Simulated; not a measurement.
According to PBE in a plane-wave PAW code, YN in the rock salt structure (Fm-3m) relaxes to a = 4.906 Å. Y has 6 nearest neighbours from 2.45 Å (octahedral); N has 6 nearest neighbours from 2.45 Å (octahedral). Its formation energy from the elements is -1.69 eV/atom, with no fitted shifts.

It is gapped at this level: 0.21 eV (indirect). The valence maximum lies at Γ and the conduction minimum at X (3 equivalent valleys). The electron mass is 0.11, 0.11, 1.3 mₑ (principal values).

The bulk modulus is 159 GPa.

Measured, for comparison: a (Å) 4.877 [temperature not stated; as given in G. Soto, M.G. Moreno-Armenta, A. Reyes-Serrato, Computational Materials Science (2007), arXiv:cond-mat/0703568] against 4.906; ΔH_f (eV/atom) -1.55 [room temperature; 298 K; as given in Rico Friedrich, Stefano Curtarolo, The Journal of Chemical Physics (2024), arXiv:2310.18187] against -1.69. The calculation is for a static lattice.

Symmetry was held in the PBE relaxation. No spin polarisation was allowed. The references are the lowest solids computed at this level, not always the standard phases (solids in place of the gases). Scalar-relativistic: spin–orbit coupling is off unless named, which matters more the heavier the elements.

Potentials: the later of the program's two PAW sets.
